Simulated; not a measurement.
**AlNH+ (triplet): inputs that go wrong**

4 inputs are run for AlNH+ (triplet) as typed; the log has to tell whether the result can be used and what must change.

The runs use an electronic-structure code, Gaussian basis; the settings change from run to run.

### 1 The system

The geometry is a PBE0/def2-TZVP stationary point (not a proven minimum) of the parent state, kept for this charge and spin.

3 atoms, charge 1, spin multiplicity 3.

Atoms are counted from 1 here; the program's logs count them from 0.

Bond lengths: Al1–N2 1.733 Å, Al1–H3 1.580 Å. Angles: N2–Al1–H3 180.0°.

### 2 Try 1

in.yaml

```yaml
crystal:
  periodic: [false, false, false]
  atoms:
    - {symbol: Al, position_ang: [0.000000, 0.000000, 0.050833]}
    - {symbol: N, position_ang: [0.000000, 0.000000, -1.681761]}
    - {symbol: H, position_ang: [0.000000, 0.000000, 1.630928]}
basis:
  gaussian: {orbitals: 6-31G}
total_charge: 1
magnetization: {spin_polarized: false, initial_magnetization: 2}
correlation: {method: fic_mrcisd_q, electrons: all, active_space: {window: {electrons: 2, orbitals: 200}}}
```

Run with:

```bash
$ dft run in.yaml --threads 1 --pin off --events-out ev --progress --plain --max-ram 2393MiB
```

The log of the run:

```text
Functional definition: HF
  name "HF"
  cite "Fock, Z. Phys. 61, 126 (1930) doi:10.1007/BF01340294"
  parent pbe
  exchange = exact_x
  correlation = 0
302 factors; integrals over basis functions are off by at most 1.2e-4 eV
mean field evaluation 1: about -8054.8043 eV, gradient 4.7e1 eV
mean field evaluation 2: about -8054.8404 eV, gradient 4.7e1 eV
mean field evaluation 4: about -8065.8276 eV, gradient 6.5e0 eV
mean field evaluation 8: about -8067.7047 eV, gradient 6.6e-1 eV
mean field evaluation 16: about -8067.7253 eV, gradient 1.2e-6 eV
mean field evaluation 32: about -8066.0056 eV, gradient 1.3e1 eV
mean field evaluation 64: about -8060.7813 eV, gradient 8.4e0 eV
mean field evaluation 96: about -8066.9260 eV, gradient 9.6e0 eV
mean field evaluation 128: about -8054.8050 eV, gradient 4.7e1 eV
mean field -8068.64447292 eV, -296.5172152563 hartree, gradient 2.7e-6 eV, S^2 2.000000; 8 other end points of the search recorded, 0 dependent functions left out
reference -8068.64447292 eV, -296.5172152563 hartree; 11, 9 occupied and 13, 15 virtual orbitals, 302 factors
Error: 2 electrons in 200 orbitals form no window around the highest filled level of the reference
```

It took 0.42 s on 1 thread of Intel Xeon Platinum 8175M at 2.50GHz, shared host.

Diagnosis: The run stopped with an error. The active window can't be built from these electrons and orbitals. Cure: choose counts that fit the spin, the electrons and the basis.

### 3 Try 2

in.yaml

```yaml
crystal:
  periodic: [false, false, false]
  atoms:
    - {symbol: Al, position_ang: [0.000000, 0.000000, 0.050833]}
    - {symbol: N, position_ang: [0.000000, 0.000000, -1.681761]}
    - {symbol: H, position_ang: [0.000000, 0.000000, 1.630928]}
basis:
  gaussian: {orbitals: 6-31G}
total_charge: 1
magnetization: {spin_polarized: false, initial_magnetization: 2}
correlation: {method: fic_mrcisd_q, electrons: outside_noble_gas, diis_vectors: 12}
scf: {lower_state_search: full}
```

The command is unchanged.

The log of the run:

```text
Error: "diis_vectors" apply only to coupled cluster; leave them out
```

Wall time 0.03 s (1 thread of Intel Xeon Platinum 8175M at 2.50GHz, shared host).

What is wrong: The run was refused. It says: «"diis_vectors" apply only to coupled cluster».

### 4 Try 3

in.yaml

```yaml
crystal:
  periodic: [false, false, false]
  atoms:
    - {symbol: Al, position_ang: [0.000000, 0.000000, 0.050833]}
    - {symbol: N, position_ang: [0.000000, 0.000000, -1.681761]}
    - {symbol: H, position_ang: [0.000000, 0.000000, 1.630928]}
basis:
  gaussian: {orbitals: STO-3G}
total_charge: 1
magnetization: {spin_polarized: false, initial_magnetization: 2}
correlation: {active_space: {window: {electrons: 4, orbitals: 4}, states: [{multiplicity: 4, weights: [-1, 1]}]}}
accuracy: high
```

The command is unchanged.

The log of the run:

```text
Error: set 0 asks for 2 states and needs as many positive weights; it has [-1.0, 1.0]
```

Wall time 0.03 s (1 thread of Intel Xeon Platinum 8175M at 2.50GHz, shared host).

What is wrong: The run was refused. The states' weights or spin are impossible. Cure: give positive weights and a multiplicity that fits. The input holds other settings too (mean of several states).

### 5 Try 4

in.yaml

```yaml
crystal:
  periodic: [false, false, false]
  atoms:
    - {symbol: Al, position_ang: [0.000000, 0.000000, 0.050833]}
    - {symbol: N, position_ang: [0.000000, 0.000000, -1.681761]}
    - {symbol: H, position_ang: [0.000000, 0.000000, 1.630928]}
basis:
  gaussian: {orbitals: def2-SVPD}
total_charge: 1
magnetization: {spin_polarized: false, initial_magnetization: 2}
hamiltonian: {xc: {name: PBE0}}
correlation: {method: afqmc, electrons: outside_noble_gas}
```

Launched as before.

The log of the run:

```text
Error: YAML parse error: error: line 12 column 23: unknown variant `afqmc`, expected one of mp2, rpa, ccsd, ccsd_t, bccd, bccd_t, ccsdt, ccsdt_q, ccsdt_q_b, ccsdtq, fci, sc_nevpt2, fic_nevpt4_sd, fic_mrcisd_q, fic_mrcisd_q_relaxed
  --> <input>:12:23
   |
10 | magnetization: {spin_polarized: false, initial_magnetization: 2}
11 | hamiltonian: {xc: {name: PBE0}}
12 | correlation: {method: afqmc, electrons: outside_noble_gas}
   |                       ^ unknown variant `afqmc`, expected one of mp2, rpa, ccsd, ccsd_t, bccd, bccd_t, ccsdt, ccsdt_q, ccsdt_q_b, ccsdtq, fci, sc_nevpt2, fic_nevpt4_sd, fic_mrcisd_q, fic_mrcisd_q_relaxed
```

Run time: 0.03 s. Hardware: 1 thread of Intel Xeon Platinum 8175M at 2.50GHz, shared host.

Diagnosis: The run was refused. The method's name isn't one that the program knows. Fix: name one from the list in the message. The input holds other settings too (on PBE0 orbitals).

### 6 Summary

| try | level | ended | cause | time |
| --- | --- | --- | --- | --- |
| 1 | MRCISD+Q(2,200)/6-31G | stopped by an error | the active window can't be built from these electrons and orbitals | 0.42 s |
| 2 | 'fic_mrcisd_q'/6-31G | refused | "diis_vectors" apply only to coupled cluster | 0.03 s |
| 3 | CASSCF(4,4)/STO-3G | refused | the states' weights or spin are impossible | 0.03 s |
| 4 | 'afqmc'/def2-SVPD | refused | the method's name isn't one that the program knows | 0.03 s |

1 stopped by an error, 3 refused.
